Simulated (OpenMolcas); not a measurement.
# H2S (SMILES S): HF/ANO-RCC-VDZP (DKH3)

Aim: the vertical ionisation energy of H2S at HF/ANO-RCC-VDZP (DKH3), from 2 runs. 

The calculation is run with OpenMolcas 26.06.

**What was measured.**

NIST CCCBDB quotes, for the gas: vertical ionisation energy 10.5 eV; dipole moment 0.97 D.

The runs below are set against these values where they give the same quantity.

### Step 1. The system as given

The species is H2S (3 atoms), meant as a singlet with charge 0. SMILES: `S`. The shape is that of a PBE0-D4/def2-TZVP optimisation.

Bond lengths: S1–H2 1.341 Å, S1–H3 1.341 Å. Angles: H2–S1–H3 92.3°.

### Step 2. The energy at HF/ANO-RCC-VDZP (DKH3)

mol.xyz reads:

```xyz
3

S      0.495500    -0.280600     0.243900
H      0.097900     0.997700     0.162400
H     -0.593400    -0.717100    -0.406300
```

job.input reads:

```
>>> EXPORT MOLCAS_PRINT=2
&GATEWAY
Coord
mol.xyz
Basis
ANO-RCC-VDZP
Group
NoSym
&SEWARD
Relativistic
R03O02
Expert
&SCF
PrOrbitals
1 1
```

Started as:

```sh
$ export MOLCAS_MEM=1860
$ pymolcas job.input > job.log
```

What it wrote:

```text
--- Start Module: gateway ---
[...]
--- Stop Module: gateway /rc=_RC_ALL_IS_WELL_ ---
--- Start Module: seward ---
[...]
 ###    WARNING:  EXPERT option is ON!                                       ###
 ###############################################################################
               SEWARD will generate:
[...]
      Basis functions           28
--- Stop Module: seward /rc=_RC_ALL_IS_WELL_ ---
[...]
--- Start Module: scf ---
[...]
       Convergence after   9 Iterations
[...]
::    Total SCF energy                               -399.7955867112
[...]
      Total spin, S                                     0.0000000000
[...]
      Total electronic charge=   18.000000
      Total            charge=   -0.000000
[...]
      Dipole Moment (debye):
      Origin of the operator (angstrom)=    0.4514   -0.2556    0.2222
                   X= -8.7337E-01               Y=  4.9461E-01               Z= -4.2990E-01           Total=  1.0919E+00
      Quadrupole Moment (debye*angstrom):
[...]
--- Stop Module: scf /rc=_RC_ALL_IS_WELL_ ---
[...]
```

Run time: 2.1 s. Hardware: 1 thread of Arm Neoverse V2, shared host; peak memory 0.38 GiB.

### Step 3. The doublet cation, same level

mol.xyz is that of step 2.

job.input reads:

```
* H2S Hartree-Fock

&gateway
  coord = mol.xyz
  basis = ANO-RCC-VDZP
  group = NoSym

&seward
  relativistic = R03O02
  expert

&scf
  uhf
  charge = 1
  spin = 2
  prorbitals = 1 1
```

Started as:

```sh
$ export MOLCAS_MEM=1860
$ pymolcas job.input > job.log
```

What it wrote:

```text
--- Start Module: gateway ---
[...]
--- Stop Module: gateway /rc=_RC_ALL_IS_WELL_ ---
--- Start Module: seward ---
[...]
 ###    WARNING:  EXPERT option is ON!                                       ###
 ###############################################################################
               SEWARD will generate:
[...]
      Basis functions           28
--- Stop Module: seward /rc=_RC_ALL_IS_WELL_ ---
[...]
--- Start Module: scf ---
[...]
       Convergence after  14 Iterations
[...]
::    Total SCF energy                               -399.4572208044
[...]
      Total spin, S                                     0.5072971260
[...]
      Total electronic charge=   17.000000
      Total            charge=    1.000000
[...]
      Dipole Moment (debye):
      Origin of the operator (angstrom)=    0.4514   -0.2556    0.2222
                   X= -1.2704E+00               Y=  7.1938E-01               Z= -6.2535E-01           Total=  1.5882E+00
      Center of Charge (angstrom)
[...]
--- Stop Module: scf /rc=_RC_ALL_IS_WELL_ ---
[...]
```

Wall time 2.3 s (1 thread of Arm Neoverse V2, shared host); peak memory 0.38 GiB.

### Step 4. Results

At HF/ANO-RCC-VDZP (DKH3):

```
                                          quantity          value
                         singlet H2S: total energy  -399.79559 Eh
                        singlet H2S: dipole moment         1.09 D
                          singlet H2S: HOMO energy      -10.42 eV
                          singlet H2S: LUMO energy        2.15 eV
                        singlet H2S: HOMO–LUMO gap       12.57 eV
                      doublet cation: total energy  -399.45722 Eh
doublet cation: HOMO energy (highest over α and β)      -21.99 eV
 doublet cation: LUMO energy (lowest over α and β)       -8.20 eV
                              doublet cation: ⟨S²⟩          0.765
vertical ionisation energy (to the doublet cation)       9.207 eV
```

The vertical ionisation energy comes to 9.21 eV (212 kcal/mol). −ε(HOMO) before ionisation, 10.42 eV, is 1.21 eV above this ionisation energy. The measured vertical value is 10.50 eV (NIST CCCBDB): this level is 1.29 eV (12 %) too low. At HF/ANO-RCC-VDZP: The measured dipole moment is 0.97 D (NIST CCCBDB); the computed value is 0.12 D (13 %) too high. Mulliken charges (doublet cation) run from +0.13 on H2 to +0.74 on S1; they depend strongly on the basis.
